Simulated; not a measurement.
In DFT-PBEsol with PAW potentials, ZrAl3 in the tetragonal phase (I4/mmm; Al on 4c, Al on 4d, Al on 4e, Zr on 4e) relaxes to a = 3.985 Å, c = 17.175 Å. Al on 4c has 12 nearest neighbours from 2.82 Å (cuboctahedral); Al on 4d has 12 nearest neighbours from 2.82 Å (cuboctahedral); Al on 4e has 12 nearest neighbours from 2.82 Å (cuboctahedral). Its formation energy from the elements is -497 meV/atom, with no fitted shifts.

Electronic character: metallic (no gap). Gap from PBEsol with spin–orbit coupling: none (metallic).

The bulk modulus is 108 GPa. Bader charges are Al -0.25 to -0.17, Zr +0.60 e.

Measured, for comparison: ΔH_f (eV/atom) -0.50 [room temperature; 298 K; as given in Amanda Wang, Ryan Kingsbury, Matthew McDermott et al., Scientific Reports (2021), doi:10.1038/s41598-021-94550-5] against -0.50. The calculation is for a static lattice.

The workflow started from an entry of the Crystallography Open Database (COD). Whether it is the stable phase at ambient conditions was not checked. Symmetry was held in the PBEsol relaxation; its stability against distortions is not shown here. No spin polarisation was allowed. Axis ratios of metals converge slowly with the k-mesh, so a and c are less sure than the volume. The references are the lowest solids computed at this level, not always the standard phases. Spin–orbit coupling is left out wherever it is not named.

Potentials: the later of the program's two PAW sets.
